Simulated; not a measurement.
**Computed properties of Mo**

Mo:
```
Mo
1.0
   -1.56467     1.56467     1.56467
    1.56467    -1.56467     1.56467
    1.56467     1.56467    -1.56467
Mo
1
Direct
  0.00000   0.00000   0.00000
```

Space group Im-3m (No. 229), bcc (W type); conventional cell a = b = c = 3.129 Å, α = β = γ = 90.00°.

Method: PBEsol (plane waves, PAW). Structure relaxed to zero pressure with the same functional. Other levels are named where they apply.

### Cell and energy

```
Quantity              Result
---------------  -----------
Volume per atom     15.32 Å³
Density          10.40 g/cm³
```

### Electronic structure

```
Item                                                                         Value
------------------------------------  --------------------------------------------
Electronic character                                             metallic (no gap)
Density of states at the Fermi level  0.59 states/eV per atom (mean over ±0.08 eV)
```

Measured values beside these (the calculation is for a static lattice, so differences also hold thermal and zero-point effects unless the basis says static lattice):

| quantity | measured | PBEsol | basis and source |
|---|---|---|---|
| a (Å) | 3.141 | 3.129 | static lattice; 0 K; static lattice: zero-point anharmonic expansion removed; as given in Daniel Mejia-Rodriguez, S. B. Trickey, Physical review. B. (2018), arXiv:1807.09216 |

The cell was relaxed with PBEsol under the symmetry of its start. No spin polarisation was allowed. Scalar-relativistic: spin–orbit coupling is off unless named, which matters more the heavier the elements.

Potentials: the later of the program's two PAW sets.
